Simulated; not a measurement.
**Al2H2 (singlet): correlated methods under varied settings at a displaced geometry (v1)**

What do other methods and options give for Al2H2 (singlet) at this geometry, and how long do they take?

Computed with an electronic-structure code, Gaussian basis. Level: the settings change from run to run.

8 further runs of the same task are left out: 3 that didn't finish, 5 set aside as unsound or not needed.

### Step 1. The geometry

The geometry is a PBE0/def2-TZVP stationary point (not a proven minimum) with its atoms shifted at random (size 0.040 Å).

4 atoms, charge 0, spin multiplicity 1.

Atoms are counted from 1 here; the program's logs count them from 0.

Bond lengths: Al1–Al2 2.646 Å, Al1–H3 1.549 Å, Al1–H4 1.854 Å, Al2–H4 1.888 Å. Angles: Al2–Al1–H3 148.7°, Al2–Al1–H4 45.5°, H3–Al1–H4 103.3°, Al1–Al2–H4 44.5°, Al1–H4–Al2 90.0°.

### Step 2. CCSDT(Q) on RHF/STO-3G

in.yaml

```yaml
crystal:
  periodic: [false, false, false]
  atoms:
    - {symbol: Al, position_ang: [0.000555, 0.099848, 1.271500]}
    - {symbol: Al, position_ang: [-0.000278, -0.028084, -1.371278]}
    - {symbol: H, position_ang: [0.047686, -0.637678, 2.633379]}
    - {symbol: H, position_ang: [-0.055091, -1.283373, 0.037572]}
basis:
  gaussian: {orbitals: STO-3G}
magnetization: {spin_polarized: false}
correlation: {method: ccsdt_q, electrons: outside_noble_gas}
output: {forces: true}
```

Started as:

```
> dft run in.yaml --threads 1 --pin off --events-out ev --progress --plain --max-ram 2393MiB
```

The log of the run, shortened:

```text
Functional definition: HF
  name "HF"
  cite "Fock, Z. Phys. 61, 126 (1930) doi:10.1007/BF01340294"
  parent pbe
[...]
327 factors; integrals over basis functions are off by at most 2.7e-8 eV
[...]
mean field -13034.55139858 eV, -479.0109287615 hartree, gradient 3.0e-6 eV, S^2 0.000000; 1 other end points of the search recorded, 0 dependent functions left out
10 core orbitals not correlated: weight in the atoms' cores, before any rotation towards them, 0.999 or more for the frozen orbitals, at most 0.000 for the correlated occupied ones
reference -13034.55139858 eV, -479.0109287615 hartree; 4, 4 occupied and 6, 6 virtual orbitals, 327 factors
second order -1.60153296 eV of doubles, -0.00000000 eV of singles
cycle   1  -2.07080758 eV  change   -4.7e-1 eV  update   8.3e-2
[...]
cycle  15  -2.46488558 eV  change    7.5e-8 eV  update   3.0e-7
perturbative correction -0.00426318 eV, -0.0001566691 hartree
[...]
Total energy: -13037.02054735 eV, -479.1016683051 hartree
Atom 0 at     0.000555     0.099848     1.271500 Å, force     0.016067     0.415195    -1.852578 eV/Å
Atom 1 at    -0.000278    -0.028084    -1.371278 Å, force    -0.032976    -0.427098     2.344918 eV/Å
Atom 2 at     0.047686    -0.637678     2.633379 Å, force    -0.020695    -0.313556    -0.125323 eV/Å
Atom 3 at    -0.055091    -1.283373     0.037572 Å, force     0.037604     0.325459    -0.367018 eV/Å
Dipole moment:    -0.004091     0.252490    -0.472418 e Å
```

Wall time 2.3 s (1 thread of Intel Xeon at 2.50GHz, shared host).

From the report: correlation -2.4691 eV; T1 0.018; largest double amplitude 0.12.

### Step 3. BCCD(T) on RHF/def2-SVP

Edit in.yaml of step 2 so:

```diff
@@ -8,5 +8,5 @@
 basis:
-  gaussian: {orbitals: STO-3G}
+  gaussian: {orbitals: def2-SVP}
 magnetization: {spin_polarized: false}
-correlation: {method: ccsdt_q, electrons: outside_noble_gas}
+correlation: {method: bccd_t, electrons: valence}
 output: {forces: true}
```

Launched as before.

The log of the run, shortened:

```text
Functional definition: HF
  name "HF"
  cite "Fock, Z. Phys. 61, 126 (1930) doi:10.1007/BF01340294"
  parent pbe
[...]
421 factors; integrals over basis functions are off by at most 1.6e-3 eV
[...]
mean field -13191.06762991 eV, -484.7627941722 hartree, gradient 1.9e-6 eV, S^2 0.000000; 0 other end points of the search recorded, 0 dependent functions left out; unrestricted orbitals would lower it
10 core orbitals not correlated: weight in the atoms' cores, before any rotation towards them, 1.000 or more for the frozen orbitals, at most 0.000 for the correlated occupied ones
reference -13191.06762991 eV, -484.7627941722 hartree; 4, 4 occupied and 32, 32 virtual orbitals, 421 factors
second order -3.09183691 eV of doubles, -0.00000000 eV of singles
cycle   1  -3.75361984 eV  change   -6.6e-1 eV  update   8.5e-2
[...]
cycle  14  -4.06137043 eV  change    2.3e-6 eV  update   1.5e-6
perturbative correction -0.13300326 eV, -0.0048877798 hartree
[...]
Total energy: -13195.26200360 eV, -484.9169345624 hartree
Atom 0 at     0.000555     0.099848     1.271500 Å, force    -0.026843     0.249629    -0.863145 eV/Å
Atom 1 at    -0.000278    -0.028084    -1.371278 Å, force    -0.007131    -0.106728     0.141110 eV/Å
Atom 2 at     0.047686    -0.637678     2.633379 Å, force     0.020500    -0.397827     0.685295 eV/Å
Atom 3 at    -0.055091    -1.283373     0.037572 Å, force     0.013474     0.254926     0.036739 eV/Å
Dipole moment:    -0.009227     0.004864     0.056900 e Å
```

It took 2.9 s on 1 thread of Intel Xeon at 2.50GHz, shared host.

From the report: correlation -4.1944 eV; largest double amplitude 0.11.

### Step 4. CCSD on RHF/cc-pVTZ

Edit in.yaml of step 3 so:

```diff
@@ -8,5 +8,5 @@
 basis:
-  gaussian: {orbitals: def2-SVP}
+  gaussian: {orbitals: cc-pVTZ}
 magnetization: {spin_polarized: false}
-correlation: {method: bccd_t, electrons: valence}
+correlation: {method: ccsd, electrons: valence}
 output: {forces: true}
```

The command is unchanged.

The log of the run, shortened:

```text
Functional definition: HF
  name "HF"
  cite "Fock, Z. Phys. 61, 126 (1930) doi:10.1007/BF01340294"
  parent pbe
[...]
590 factors; integrals over basis functions are off by at most 1.4e-3 eV
[...]
mean field -13195.90701428 eV, -484.9406382679 hartree, gradient 8.1e-6 eV, S^2 0.000000; 0 other end points of the search recorded, 0 dependent functions left out; unrestricted orbitals would lower it
[...]
10 core orbitals not correlated: weight in the atoms' cores, before any rotation towards them, 1.000 or more for the frozen orbitals, at most 0.000 for the correlated occupied ones
reference -13195.90701428 eV, -484.9406382679 hartree; 4, 4 occupied and 82, 82 virtual orbitals, 590 factors
second order -3.84214906 eV of doubles, -0.00000000 eV of singles
cycle   1  -4.47154551 eV  change   -6.3e-1 eV  update   8.4e-2
[...]
cycle  14  -4.79101310 eV  change    2.3e-6 eV  update   2.1e-6
[...]
Total energy: -13200.69802738 eV, -485.1167047519 hartree
Atom 0 at     0.000555     0.099848     1.271500 Å, force    -0.021256     0.317084    -0.804198 eV/Å
Atom 1 at    -0.000278    -0.028084    -1.371278 Å, force    -0.007350    -0.044203     0.026703 eV/Å
Atom 2 at     0.047686    -0.637678     2.633379 Å, force     0.018139    -0.410033     0.724849 eV/Å
Atom 3 at    -0.055091    -1.283373     0.037572 Å, force     0.010468     0.137151     0.052646 eV/Å
Dipole moment:    -0.010344     0.017223     0.053170 e Å
```

It took 14 s on 1 thread of Intel Xeon at 2.50GHz, shared host; peak memory 0.31 GiB.

From the report: correlation -4.7910 eV; T1 0.017; largest double amplitude 0.10.

### Step 5. CCSDTQ on UHF/STO-3G

Edit in.yaml of step 4 so:

```diff
@@ -8,5 +8,4 @@
 basis:
-  gaussian: {orbitals: cc-pVTZ}
-magnetization: {spin_polarized: false}
-correlation: {method: ccsd, electrons: valence}
-output: {forces: true}
+  gaussian: {orbitals: STO-3G, point_charges: [{charge: -1.00, position_ang: [3.211, 0.688, 0.315]}]}
+magnetization: {spin_polarized: true, initial_magnetization: 0}
+correlation: {method: ccsdtq, electrons: outside_noble_gas}
```

The command is unchanged.

The log of the run, shortened:

```text
Functional definition: HF
  name "HF"
  cite "Fock, Z. Phys. 61, 126 (1930) doi:10.1007/BF01340294"
  parent pbe
[...]
327 factors; integrals over basis functions are off by at most 2.7e-8 eV
[...]
mean field -13035.09767302 eV, -479.0310039771 hartree, gradient 2.2e-6 eV, S^2 0.000000; 6 other end points of the search recorded, 0 dependent functions left out
determinant -13035.09767302 eV, -479.0310039771 hartree, with singles and doubles -13037.44351136 eV, -479.1172119458 hartree
determinant -13031.71819590 eV, -478.9068104834 hartree, with singles and doubles -13033.98443579 eV, -478.9900932633 hartree
10 core orbitals not correlated: weight in the atoms' cores, before any rotation towards them, 0.999 or more for the frozen orbitals, at most 0.000 for the correlated occupied ones
reference -13035.09767302 eV, -479.0310039771 hartree; 4, 4 occupied and 6, 6 virtual orbitals, 327 factors
second order -1.58048097 eV of doubles, -0.00000000 eV of singles
cycle   1  -2.03729341 eV  change   -4.6e-1 eV  update   8.2e-2
[...]
cycle  15  -2.42737156 eV  change   -6.1e-7 eV  update   8.3e-7
Total energy: -13037.52504459 eV, -479.1202082368 hartree
```

Run time: 11 s. Hardware: 1 thread of Intel Xeon at 2.50GHz, shared host.

From the report: ⟨S²⟩ of the determinant 0.000 (pure singlet: 0.00); correlation -2.4274 eV; T1 0.018; largest double amplitude 0.13.

### Step 6. CCSD(T)/def2-mTZVP

in.yaml

```yaml
crystal:
  periodic: [false, false, false]
  atoms:
    - {symbol: Al, position_ang: [0.000555, 0.099848, 1.271500]}
    - {symbol: Al, position_ang: [-0.000278, -0.028084, -1.371278]}
    - {symbol: H, position_ang: [0.047686, -0.637678, 2.633379]}
    - {symbol: H, position_ang: [-0.055091, -1.283373, 0.037572]}
basis:
  gaussian: {orbitals: def2-mTZVP}
magnetization: {spin_polarized: false}
hamiltonian: {xc: {name: r2SCAN}}
correlation: {method: ccsd_t, electrons: valence, diis_vectors: 2}
```

Launched as before.

The log of the run, shortened:

```text
Functional definition: r2SCAN
  name "r2SCAN"
  cite "Furness, Kaplan, Ning, Perdew & Sun, J. Phys. Chem. Lett. 11, 8208 (2020) doi:10.1021/acs.jpclett.0c02405"
  cite "Furness, Kaplan, Ning, Perdew & Sun, J. Phys. Chem. Lett. 11, 9248 (2020) doi:10.1021/acs.jpclett.0c03077"
  parent r2scan
[...]
458 factors; integrals over basis functions are off by at most 6.5e-4 eV
[...]
mean field -13222.54368975 eV, -485.9195180362 hartree, gradient 3.7e-6 eV, S^2 0.000000; 0 other end points of the search recorded, 0 dependent functions left out; unrestricted orbitals would lower it
10 core orbitals not correlated: weight in the atoms' cores, before any rotation towards them, 1.000 or more for the frozen orbitals, at most 0.000 for the correlated occupied ones
reference -13195.04569225 eV, -484.9089852669 hartree; 4, 4 occupied and 36, 36 virtual orbitals, 458 factors
second order -2.65418394 eV of doubles, -0.15741377 eV of singles
cycle   1  -3.26289735 eV  change   -4.5e-1 eV  update   7.7e-2
[...]
cycle  14  -3.53120168 eV  change    4.9e-7 eV  update   6.6e-6
perturbative correction -0.11844164 eV, -0.0043526500 hartree
Total energy: -13198.69533557 eV, -485.0431071852 hartree
```

Run time: 5.5 s. Hardware: 1 thread of Intel Xeon at 2.50GHz, shared host.

From the report: correlation -3.6496 eV; T1 0.016; largest double amplitude 0.11. The orbitals are Kohn-Sham ones, so correlation energy and T1 don't compare with those on Hartree-Fock orbitals.

### Step 7. NEVPT2(2,9)/cc-pVDZ

Edit in.yaml of step 6 so:

```diff
@@ -8,5 +8,3 @@
 basis:
-  gaussian: {orbitals: def2-mTZVP}
-magnetization: {spin_polarized: false}
-hamiltonian: {xc: {name: r2SCAN}}
-correlation: {method: ccsd_t, electrons: valence, diis_vectors: 2}
+  gaussian: {orbitals: cc-pVDZ}
+correlation: {method: sc_nevpt2, electrons: outside_noble_gas, active_space: {window: {electrons: 2, orbitals: 9}}}
```

The command is unchanged.

The log of the run:

```text
Functional definition: HF
  name "HF"
  cite "Fock, Z. Phys. 61, 126 (1930) doi:10.1007/BF01340294"
  parent pbe
  exchange = exact_x
  correlation = 0
448 factors; integrals over basis functions are off by at most 1.2e-3 eV
mean field evaluation 1: about -13194.8396 eV, gradient 8.2e0 eV
mean field evaluation 2: about -13194.8423 eV, gradient 8.2e0 eV
mean field evaluation 4: about -13195.4302 eV, gradient 6.9e-1 eV
mean field evaluation 8: about -13195.4376 eV, gradient 7.8e-4 eV
mean field -13195.43760968 eV, -484.9233879668 hartree, gradient 1.3e-6 eV, S^2 0.000000; 0 other end points of the search recorded, 0 dependent functions left out; unrestricted orbitals would lower it
reference -13195.43760968 eV, -484.9233879668 hartree; 14, 14 occupied and 32, 32 virtual orbitals, 448 factors
state -13196.25139598 eV, -484.9532940620 hartree
state -13196.25139598 eV, -484.9532940620 hartree; corrected -13198.74955041 eV, -485.0450995438 hartree
WARN: 1 active orbitals are nearly empty or full. The corrections depend on them more than the energy does, and are more stable in an active space without them
Total energy: -13198.74955041 eV, -485.0450995438 hartree
```

Wall time 23 s (1 thread of Intel Xeon at 2.50GHz, shared host).

From the report: 81 determinants; active occupations 1.89, 0.05, 0.04, 0.01, 0.00, 0.00, 0.00, 0.00, 0.00. The report marks this result as in doubt.

### Step 8. All runs side by side

 † marks a result that the program doubts.

```tsv
level	correlated	functions	energy (eV)	time
CCSDT(Q) on RHF/STO-3G	outside noble gas	20	-13037.0205	2.3 s
BCCD(T) on RHF/def2-SVP	valence	46	-13195.2620	2.9 s
CCSD on RHF/cc-pVTZ	valence	96	-13200.6980	14 s
CCSDTQ on UHF/STO-3G (beside a point charge)	outside noble gas	20	-13037.5250	11 s
CCSD(T)/def2-mTZVP (on r2SCAN orbitals)	valence	50	-13198.6953	5.5 s
NEVPT2(2,9)/cc-pVDZ †	outside noble gas	46	-13198.7496	23 s
```

### Step 9. What came out

| quantity | value |
| --- | --- |
| runs | 6 |
| quickest | CCSDT(Q) on RHF/STO-3G, 2.3 s |
| slowest | NEVPT2(2,9)/cc-pVDZ †, 23 s |

**Reading.** Total energies in different bases, with other cores or another treatment of relativity can't be set against each other. NEVPT2(2,9)/cc-pVDZ † took 10 times as long as CCSDT(Q) on RHF/STO-3G; the jobs differ in more than the method.
